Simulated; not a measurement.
# N2 (triplet): wave-function methods side by side at distance N1–N2 = 1.120 Å, 6-31G

How much of the correlation energy of N2 (triplet) does each wave-function method recover here?

Program: an electronic-structure code, Gaussian basis. Level of theory: 6-31G, core rule «outside noble gas», up to 2 orbitals frozen. These are calculated values, not measurements.

Plan: UHF; CCSD(T) on ROHF; CCSD(T) on UHF; BCCD(T) on ROHF; CISD as a restricted active space (open shells left free, so some higher excitations enter); CCSDT(Q) on ROHF; CCSDT(Q) on UHF; CISDTQ; CCSDTQ on ROHF; CCSDTQ on UHF; CASSCF and MRCISD+Q, 4 electrons in 4 orbitals; CASSCF and NEVPT2, 4 electrons in 4 orbitals; CASSCF and MRCISD+Q, 10 electrons in 8 orbitals; CASSCF and NEVPT2, 10 electrons in 8 orbitals; Full CI; Full CI in the symmetry of the determinant.

36 further runs of the same task are left out: 4 for a known fault of the program, 23 that didn't finish, 9 set aside as unsound or not needed. Runs told in other sessions of the task aren't counted.

**1. The system**

The geometry derives from a PBE0/def2-TZVP stationary point (not a proven minimum). One bond is set to the value named and the two fragments are kept rigid.

2 atoms, charge 0, spin multiplicity 3.

Atoms are counted from 1 here; the program's logs count them from 0.

Bond lengths: N1–N2 1.120 Å.

In the tables R marks a restricted open-shell determinant and U an unrestricted one; 'pair' is the active space of 4 electrons in 4 orbitals; 'valence' is the active space of 10 electrons in 8 orbitals; energies count from the table's Hartree-Fock row.

**2. UHF**

Contents of in.yaml:

```yaml
crystal:
  periodic: [false, false, false]
  atoms:
    - {symbol: N, position_ang: [0.000000, 0.000000, 0.000000]}
    - {symbol: N, position_ang: [0.000000, 0.000000, 1.120000]}
basis:
  gaussian: {orbitals: 6-31G}
magnetization: {spin_polarized: true, initial_magnetization: 2}
hamiltonian: {xc: hf}
output: {orbitals: {seedname: orbitals}}
```

On the command line:

```console
$ dft run in.yaml --threads 1 --pin off --events-out ev --progress --plain --max-ram 2393MiB
```

Output:

```text
Functional definition: HF
  name "HF"
  cite "Fock, Z. Phys. 61, 126 (1930) doi:10.1007/BF01340294"
  parent pbe
  exchange = exact_x
  correlation = 0
269 factors; integrals over basis functions are off by at most 5.1e-5 eV
mean field evaluation 1: about -2954.9355 eV, gradient 7.7e0 eV
mean field evaluation 2: about -2954.9502 eV, gradient 7.8e0 eV
mean field evaluation 4: about -2955.3442 eV, gradient 6.3e-1 eV
mean field evaluation 8: about -2955.3473 eV, gradient 5.9e-6 eV
mean field evaluation 16: about -2955.4187 eV, gradient 7.7e-1 eV
mean field evaluation 32: about -2956.3603 eV, gradient 1.5e0 eV
mean field evaluation 64: about -2935.1324 eV, gradient 1.5e1 eV
mean field evaluation 96: about -2955.3473 eV, gradient 7.0e-2 eV
mean field -2956.40063507 eV, -108.6457194183 hartree, gradient 1.7e-5 eV, S^2 2.005206; 5 other end points of the search recorded, 0 dependent functions left out
reference -2956.40063507 eV, -108.6457194183 hartree; 8, 6 occupied and 10, 12 virtual orbitals, 269 factors
Total energy: -2956.40063507 eV, -108.6457194183 hartree
```

Wall time 0.18 s (1 thread of Arm Neoverse V1, shared host).

From the report: ⟨S²⟩ of the determinant 2.005 (pure triplet: 2.00).

**3. CCSD(T) on ROHF**

Contents of in.yaml:

```yaml
crystal:
  periodic: [false, false, false]
  atoms:
    - {symbol: N, position_ang: [0.000000, 0.000000, 0.000000]}
    - {symbol: N, position_ang: [0.000000, 0.000000, 1.120000]}
basis:
  gaussian: {orbitals: 6-31G}
magnetization: {spin_polarized: false, initial_magnetization: 2}
correlation: {method: ccsd_t, electrons: outside_noble_gas}
output: {forces: true}
```

Same command.

Output, shortened:

```text
Functional definition: HF
  name "HF"
  cite "Fock, Z. Phys. 61, 126 (1930) doi:10.1007/BF01340294"
  parent pbe
[...]
269 factors; integrals over basis functions are off by at most 5.1e-5 eV
[...]
mean field -2956.33486082 eV, -108.6433022595 hartree, gradient 8.6e-6 eV, S^2 2.000000; 10 other end points of the search recorded, 0 dependent functions left out
[...]
determinant -2956.33486082 eV, -108.6433022595 hartree, with singles and doubles -2961.00921721 eV, -108.8150816882 hartree
determinant -2955.16596679 eV, -108.6003461962 hartree, with singles and doubles -2959.71144034 eV, -108.7673892682 hartree
determinant -2955.08647795 eV, -108.5974250351 hartree, with singles and doubles -2961.04763909 eV, -108.8164936665 hartree
determinant -2956.33486082 eV, -108.6433022595 hartree, with singles and doubles -2961.01866712 eV, -108.8154289661 hartree
determinant -2955.08647795 eV, -108.5974250351 hartree, with singles and doubles -2961.04807114 eV, -108.8165095439 hartree
2 core orbitals not correlated: weight in the atoms' cores, before any rotation towards them, 1.000 or more for the frozen orbitals, at most 0.000 for the correlated occupied ones
reference -2955.08647795 eV, -108.5974250351 hartree; 6, 4 occupied and 10, 12 virtual orbitals, 269 factors
second order -6.04041933 eV of doubles, -0.16580290 eV of singles
cycle   1  -5.62910206 eV  change    2.9e-1 eV  update   7.2e-2
[...]
cycle  11  -5.96159415 eV  change   -7.6e-7 eV  update   1.0e-6
perturbative correction -0.22790500 eV, -0.0083753545 hartree
WARN: these amplitudes may be one of several solutions (largest doubles amplitude 0.12, level shift 1.45 eV)
[...]
Total energy: -2961.27597710 eV, -108.8248849336 hartree
Atom 0 at     0.000000     0.000000     0.000000 Å, force     0.000000    -0.000000   -15.286295 eV/Å
Atom 1 at     0.000000     0.000000     1.120000 Å, force     0.000000     0.000000    15.286294 eV/Å
Dipole moment:    -0.000000     0.000000     0.000000 e Å
```

It took 0.9 s on 1 thread of Arm Neoverse V1, shared host.

From the report: correlation -6.1895 eV; T1 0.017; largest double amplitude 0.12. The report flags that the cluster equations may have other roots.

**4. CCSD(T) on UHF**

Changes to in.yaml since step 3:

```diff
@@ -7,3 +7,3 @@
   gaussian: {orbitals: 6-31G}
-magnetization: {spin_polarized: false, initial_magnetization: 2}
+magnetization: {spin_polarized: true, initial_magnetization: 2}
 correlation: {method: ccsd_t, electrons: outside_noble_gas}
```

Launched as before.

Output, shortened:

```text
Functional definition: HF
  name "HF"
  cite "Fock, Z. Phys. 61, 126 (1930) doi:10.1007/BF01340294"
  parent pbe
[...]
269 factors; integrals over basis functions are off by at most 5.1e-5 eV
[...]
mean field -2956.40063507 eV, -108.6457194183 hartree, gradient 5.9e-6 eV, S^2 2.005206; 15 other end points of the search recorded, 0 dependent functions left out
determinant -2956.40063507 eV, -108.6457194183 hartree, with singles and doubles -2961.01104968 eV, -108.8151490305 hartree
determinant -2955.34731006 eV, -108.6070104385 hartree, with singles and doubles -2961.07218511 eV, -108.8173957160 hartree
determinant -2955.31791014 eV, -108.6059300114 hartree, with singles and doubles -2959.71733484 eV, -108.7676058870 hartree
determinant -2956.40063507 eV, -108.6457194183 hartree, with singles and doubles -2961.02037833 eV, -108.8154918517 hartree
determinant -2955.34731006 eV, -108.6070104385 hartree, with singles and doubles -2961.07260340 eV, -108.8174110878 hartree
2 core orbitals not correlated: weight in the atoms' cores, before any rotation towards them, 1.000 or more for the frozen orbitals, at most 0.000 for the correlated occupied ones
reference -2955.34731006 eV, -108.6070104385 hartree; 6, 4 occupied and 10, 12 virtual orbitals, 269 factors
second order -5.70084703 eV of doubles, -0.00000000 eV of singles
cycle   1  -5.36621575 eV  change    2.7e-1 eV  update   7.9e-2
[...]
cycle  11  -5.72529315 eV  change   -5.1e-7 eV  update   8.8e-7
perturbative correction -0.20564915 eV, -0.0075574667 hartree
WARN: these amplitudes may be one of several solutions (largest doubles amplitude 0.12, level shift 0.34 eV)
[...]
Total energy: -2961.27825236 eV, -108.8249685477 hartree
Atom 0 at     0.000000     0.000000     0.000000 Å, force    -0.000000     0.000000   -15.284719 eV/Å
Atom 1 at     0.000000     0.000000     1.120000 Å, force     0.000000    -0.000000    15.284718 eV/Å
Dipole moment:     0.000000     0.000000     0.000000 e Å
```

Wall time 0.9 s (1 thread of Arm Neoverse V1, shared host).

From the report: ⟨S²⟩ of the determinant 2.018 (pure triplet: 2.00); correlation -5.9309 eV; T1 0.017; largest double amplitude 0.12. The report flags that the cluster equations may have other roots.

**5. BCCD(T) on ROHF**

Contents of in.yaml:

```yaml
crystal:
  periodic: [false, false, false]
  atoms:
    - {symbol: N, position_ang: [0.000000, 0.000000, 0.000000]}
    - {symbol: N, position_ang: [0.000000, 0.000000, 1.120000]}
basis:
  gaussian: {orbitals: 6-31G}
magnetization: {spin_polarized: false, initial_magnetization: 2}
correlation: {method: bccd_t, electrons: outside_noble_gas}
```

Launched as before.

Output, shortened:

```text
Functional definition: HF
  name "HF"
  cite "Fock, Z. Phys. 61, 126 (1930) doi:10.1007/BF01340294"
  parent pbe
[...]
269 factors; integrals over basis functions are off by at most 5.1e-5 eV
[...]
mean field -2956.33486082 eV, -108.6433022595 hartree, gradient 8.6e-6 eV, S^2 2.000000; 10 other end points of the search recorded, 0 dependent functions left out
[...]
determinant -2956.33486082 eV, -108.6433022595 hartree, with singles and doubles -2961.00921721 eV, -108.8150816882 hartree
determinant -2955.16596679 eV, -108.6003461962 hartree, with singles and doubles -2959.71144034 eV, -108.7673892682 hartree
determinant -2955.08647795 eV, -108.5974250351 hartree, with singles and doubles -2961.04763909 eV, -108.8164936665 hartree
determinant -2956.33486082 eV, -108.6433022595 hartree, with singles and doubles -2961.01866712 eV, -108.8154289661 hartree
determinant -2955.08647795 eV, -108.5974250351 hartree, with singles and doubles -2961.04807114 eV, -108.8165095439 hartree
2 core orbitals not correlated: weight in the atoms' cores, before any rotation towards them, 1.000 or more for the frozen orbitals, at most 0.000 for the correlated occupied ones
reference -2955.08647795 eV, -108.5974250351 hartree; 6, 4 occupied and 10, 12 virtual orbitals, 269 factors
second order -6.04041933 eV of doubles, -0.16580290 eV of singles
cycle   1  -5.95229198 eV  change    9.3e-3 eV  update   3.1e-3
[...]
cycle   7  -5.95524670 eV  change    1.8e-6 eV  update   3.5e-6
perturbative correction -0.23107422 eV, -0.0084918208 hartree
WARN: these amplitudes may be one of several solutions (largest doubles amplitude 0.12, level shift 1.45 eV)
Total energy: -2961.27279887 eV, -108.8247681358 hartree
```

Run time: 0.93 s. Hardware: 1 thread of Arm Neoverse V1, shared host.

From the report: correlation -6.1863 eV; largest double amplitude 0.12. The report flags that the cluster equations may have other roots.

**6. CISD as a restricted active space (open shells left free, so some higher excitations enter)**

Changes to in.yaml since step 5:

```diff
@@ -8,2 +8,2 @@
 magnetization: {spin_polarized: false, initial_magnetization: 2}
-correlation: {method: bccd_t, electrons: outside_noble_gas}
+correlation: {active_space: {ras: {orbitals: [4, 2, 10], electrons: 10, max_holes: 2, max_particles: 2}, fixed_orbitals: true}}
```

Same command.

Output:

```text
Functional definition: HF
  name "HF"
  cite "Fock, Z. Phys. 61, 126 (1930) doi:10.1007/BF01340294"
  parent pbe
  exchange = exact_x
  correlation = 0
269 factors; integrals over basis functions are off by at most 5.1e-5 eV
mean field evaluation 1: about -2954.7746 eV, gradient 8.5e0 eV
mean field evaluation 2: about -2954.7888 eV, gradient 8.6e0 eV
mean field evaluation 4: about -2955.0856 eV, gradient 5.2e-1 eV
mean field evaluation 8: about -2955.0869 eV, gradient 8.5e-3 eV
mean field evaluation 16: about -2955.0865 eV, gradient 3.6e-6 eV
mean field evaluation 32: about -2956.3349 eV, gradient 9.3e-4 eV
mean field evaluation 64: about -2956.3349 eV, gradient 3.8e-3 eV
mean field -2956.33486082 eV, -108.6433022595 hartree, gradient 8.6e-6 eV, S^2 2.000000; 9 other end points of the search recorded, 0 dependent functions left out
reference -2956.33486082 eV, -108.6433022595 hartree; 8, 6 occupied and 10, 12 virtual orbitals, 269 factors
state -2960.79085207 eV, -108.8070569173 hartree
Total energy: -2960.79085207 eV, -108.8070569173 hartree
```

Run time: 1.1 s. Hardware: 1 thread of Arm Neoverse V1, shared host.

From the report: 2,280 determinants.

**7. CCSDT(Q) on ROHF**

Changes to in.yaml since step 6:

```diff
@@ -8,2 +8,2 @@
 magnetization: {spin_polarized: false, initial_magnetization: 2}
-correlation: {active_space: {ras: {orbitals: [4, 2, 10], electrons: 10, max_holes: 2, max_particles: 2}, fixed_orbitals: true}}
+correlation: {method: ccsdt_q, electrons: outside_noble_gas}
```

Same command.

Output, shortened:

```text
Functional definition: HF
  name "HF"
  cite "Fock, Z. Phys. 61, 126 (1930) doi:10.1007/BF01340294"
  parent pbe
[...]
406 factors; integrals over basis functions are off by at most 2.0e-8 eV
[...]
mean field -2956.33488196 eV, -108.6433030363 hartree, gradient 7.5e-6 eV, S^2 2.000000; 10 other end points of the search recorded, 0 dependent functions left out
[...]
determinant -2956.33488196 eV, -108.6433030363 hartree, with singles and doubles -2961.00924533 eV, -108.8150827215 hartree
determinant -2955.16599062 eV, -108.6003470718 hartree, with singles and doubles -2959.71147288 eV, -108.7673904637 hartree
determinant -2955.08649897 eV, -108.5974258075 hartree, with singles and doubles -2961.04766997 eV, -108.8164948013 hartree
determinant -2956.33488196 eV, -108.6433030363 hartree, with singles and doubles -2961.01869399 eV, -108.8154299534 hartree
determinant -2955.08649897 eV, -108.5974258075 hartree, with singles and doubles -2961.04810200 eV, -108.8165106779 hartree
2 core orbitals not correlated: weight in the atoms' cores, before any rotation towards them, 1.000 or more for the frozen orbitals, at most 0.000 for the correlated occupied ones
reference -2955.08649897 eV, -108.5974258075 hartree; 6, 4 occupied and 10, 12 virtual orbitals, 406 factors
second order -6.04043325 eV of doubles, -0.16580417 eV of singles
cycle   1  -5.62911148 eV  change    2.9e-1 eV  update   8.2e-2
[...]
cycle  15  -6.19354769 eV  change    9.5e-7 eV  update   7.4e-7
perturbative correction -0.05803519 eV, -0.0021327541 hartree
WARN: these amplitudes may be one of several solutions (largest doubles amplitude 0.13, level shift 1.45 eV)
Total energy: -2961.33808186 eV, -108.8271672412 hartree
```

Wall time 4.1 s (1 thread of Arm Neoverse V1, shared host).

From the report: correlation -6.2516 eV; T1 0.016; largest double amplitude 0.13. The report flags that the cluster equations may have other roots.

**8. CCSDT(Q) on UHF**

Changes to in.yaml since step 7:

```diff
@@ -7,3 +7,3 @@
   gaussian: {orbitals: 6-31G}
-magnetization: {spin_polarized: false, initial_magnetization: 2}
+magnetization: {spin_polarized: true, initial_magnetization: 2}
 correlation: {method: ccsdt_q, electrons: outside_noble_gas}
```

The command is unchanged.

Output, shortened:

```text
Functional definition: HF
  name "HF"
  cite "Fock, Z. Phys. 61, 126 (1930) doi:10.1007/BF01340294"
  parent pbe
[...]
406 factors; integrals over basis functions are off by at most 2.0e-8 eV
[...]
mean field -2956.40065682 eV, -108.6457202177 hartree, gradient 5.9e-6 eV, S^2 2.005206; 15 other end points of the search recorded, 0 dependent functions left out
determinant -2956.40065682 eV, -108.6457202177 hartree, with singles and doubles -2961.01108237 eV, -108.8151502317 hartree
determinant -2955.34733386 eV, -108.6070113131 hartree, with singles and doubles -2961.07221625 eV, -108.8173968602 hartree
determinant -2955.31793549 eV, -108.6059309428 hartree, with singles and doubles -2959.71736809 eV, -108.7676071087 hartree
determinant -2956.40065682 eV, -108.6457202177 hartree, with singles and doubles -2961.02040742 eV, -108.8154929209 hartree
determinant -2955.34733386 eV, -108.6070113131 hartree, with singles and doubles -2961.07263420 eV, -108.8174122196 hartree
2 core orbitals not correlated: weight in the atoms' cores, before any rotation towards them, 1.000 or more for the frozen orbitals, at most 0.000 for the correlated occupied ones
reference -2955.34733386 eV, -108.6070113131 hartree; 6, 4 occupied and 10, 12 virtual orbitals, 406 factors
second order -5.70085722 eV of doubles, -0.00000000 eV of singles
cycle   1  -5.36622135 eV  change    2.7e-1 eV  update   8.9e-2
[...]
cycle  15  -5.93632220 eV  change    5.3e-7 eV  update   6.1e-7
perturbative correction -0.05316656 eV, -0.0019538349 hartree
WARN: these amplitudes may be one of several solutions (largest doubles amplitude 0.13, level shift 0.34 eV)
Total energy: -2961.33682262 eV, -108.8271209652 hartree
```

It took 3.7 s on 1 thread of Arm Neoverse V1, shared host.

From the report: ⟨S²⟩ of the determinant 2.018 (pure triplet: 2.00); correlation -5.9895 eV; T1 0.016; largest double amplitude 0.13. The report flags that the cluster equations may have other roots.

**9. CISDTQ**

Contents of in.yaml:

```yaml
crystal:
  periodic: [false, false, false]
  atoms:
    - {symbol: N, position_ang: [0.000000, 0.000000, 0.000000]}
    - {symbol: N, position_ang: [0.000000, 0.000000, 1.120000]}
basis:
  gaussian: {orbitals: 6-31G}
magnetization: {spin_polarized: false, initial_magnetization: 2}
correlation: {active_space: {ras: {orbitals: [4, 2, 10], electrons: 10, max_holes: 4, max_particles: 4}, fixed_orbitals: true}}
```

Launched as before.

Output:

```text
Functional definition: HF
  name "HF"
  cite "Fock, Z. Phys. 61, 126 (1930) doi:10.1007/BF01340294"
  parent pbe
  exchange = exact_x
  correlation = 0
269 factors; integrals over basis functions are off by at most 5.1e-5 eV
mean field evaluation 1: about -2954.7746 eV, gradient 8.5e0 eV
mean field evaluation 2: about -2954.7888 eV, gradient 8.6e0 eV
mean field evaluation 4: about -2955.0856 eV, gradient 5.2e-1 eV
mean field evaluation 8: about -2955.0869 eV, gradient 8.5e-3 eV
mean field evaluation 16: about -2955.0865 eV, gradient 3.6e-6 eV
mean field evaluation 32: about -2956.3349 eV, gradient 9.3e-4 eV
mean field evaluation 64: about -2956.3349 eV, gradient 3.8e-3 eV
mean field -2956.33486082 eV, -108.6433022595 hartree, gradient 8.6e-6 eV, S^2 2.000000; 9 other end points of the search recorded, 0 dependent functions left out
reference -2956.33486082 eV, -108.6433022595 hartree; 8, 6 occupied and 10, 12 virtual orbitals, 269 factors
state -2961.55497243 eV, -108.8351378229 hartree
Total energy: -2961.55497243 eV, -108.8351378229 hartree
```

Wall time 7.5 s (1 thread of Arm Neoverse V1, shared host).

From the report: 163,704 determinants.

**10. CCSDTQ on ROHF**

Changes to in.yaml since step 9:

```diff
@@ -8,2 +8,2 @@
 magnetization: {spin_polarized: false, initial_magnetization: 2}
-correlation: {active_space: {ras: {orbitals: [4, 2, 10], electrons: 10, max_holes: 4, max_particles: 4}, fixed_orbitals: true}}
+correlation: {method: ccsdtq, electrons: outside_noble_gas}
```

Same command.

Output, shortened:

```text
Functional definition: HF
  name "HF"
  cite "Fock, Z. Phys. 61, 126 (1930) doi:10.1007/BF01340294"
  parent pbe
[...]
406 factors; integrals over basis functions are off by at most 2.0e-8 eV
[...]
mean field -2956.33488196 eV, -108.6433030363 hartree, gradient 7.5e-6 eV, S^2 2.000000; 10 other end points of the search recorded, 0 dependent functions left out
[...]
determinant -2956.33488196 eV, -108.6433030363 hartree, with singles and doubles -2961.00924533 eV, -108.8150827215 hartree
determinant -2955.16599062 eV, -108.6003470718 hartree, with singles and doubles -2959.71147288 eV, -108.7673904637 hartree
determinant -2955.08649897 eV, -108.5974258075 hartree, with singles and doubles -2961.04766997 eV, -108.8164948013 hartree
determinant -2956.33488196 eV, -108.6433030363 hartree, with singles and doubles -2961.01869399 eV, -108.8154299534 hartree
determinant -2955.08649897 eV, -108.5974258075 hartree, with singles and doubles -2961.04810200 eV, -108.8165106779 hartree
2 core orbitals not correlated: weight in the atoms' cores, before any rotation towards them, 1.000 or more for the frozen orbitals, at most 0.000 for the correlated occupied ones
reference -2955.08649897 eV, -108.5974258075 hartree; 6, 4 occupied and 10, 12 virtual orbitals, 406 factors
second order -6.04043325 eV of doubles, -0.16580417 eV of singles
cycle   1  -5.62911148 eV  change    2.9e-1 eV  update   8.3e-2
[...]
cycle  17  -6.24581670 eV  change    3.3e-7 eV  update   4.6e-7
WARN: these amplitudes may be one of several solutions (largest doubles amplitude 0.13, level shift 1.45 eV)
Total energy: -2961.33231567 eV, -108.8269553377 hartree
```

It took 37 s on 1 thread of Arm Neoverse V1, shared host; peak memory 0.35 GiB.

From the report: correlation -6.2458 eV; T1 0.016; largest double amplitude 0.13. The report flags that the cluster equations may have other roots.

**11. CCSDTQ on UHF**

Changes to in.yaml since step 10:

```diff
@@ -7,3 +7,3 @@
   gaussian: {orbitals: 6-31G}
-magnetization: {spin_polarized: false, initial_magnetization: 2}
+magnetization: {spin_polarized: true, initial_magnetization: 2}
 correlation: {method: ccsdtq, electrons: outside_noble_gas}
```

The command is unchanged.

Output, shortened:

```text
Functional definition: HF
  name "HF"
  cite "Fock, Z. Phys. 61, 126 (1930) doi:10.1007/BF01340294"
  parent pbe
[...]
406 factors; integrals over basis functions are off by at most 2.0e-8 eV
[...]
mean field -2956.40065682 eV, -108.6457202177 hartree, gradient 5.9e-6 eV, S^2 2.005206; 15 other end points of the search recorded, 0 dependent functions left out
determinant -2956.40065682 eV, -108.6457202177 hartree, with singles and doubles -2961.01108237 eV, -108.8151502317 hartree
determinant -2955.34733386 eV, -108.6070113131 hartree, with singles and doubles -2961.07221625 eV, -108.8173968602 hartree
determinant -2955.31793549 eV, -108.6059309428 hartree, with singles and doubles -2959.71736809 eV, -108.7676071087 hartree
determinant -2956.40065682 eV, -108.6457202177 hartree, with singles and doubles -2961.02040742 eV, -108.8154929209 hartree
determinant -2955.34733386 eV, -108.6070113131 hartree, with singles and doubles -2961.07263420 eV, -108.8174122196 hartree
2 core orbitals not correlated: weight in the atoms' cores, before any rotation towards them, 1.000 or more for the frozen orbitals, at most 0.000 for the correlated occupied ones
reference -2955.34733386 eV, -108.6070113131 hartree; 6, 4 occupied and 10, 12 virtual orbitals, 406 factors
second order -5.70085722 eV of doubles, -0.00000000 eV of singles
cycle   1  -5.36622135 eV  change    2.7e-1 eV  update   9.0e-2
[...]
cycle  17  -5.98609631 eV  change    6.6e-7 eV  update   4.1e-7
WARN: these amplitudes may be one of several solutions (largest doubles amplitude 0.13, level shift 0.34 eV)
Total energy: -2961.33343017 eV, -108.8269962950 hartree
```

It took 37 s on 1 thread of Arm Neoverse V1, shared host; peak memory 0.35 GiB.

From the report: ⟨S²⟩ of the determinant 2.018 (pure triplet: 2.00); correlation -5.9861 eV; T1 0.016; largest double amplitude 0.13. The report flags that the cluster equations may have other roots.

(Part 1 of 2 ends here.)
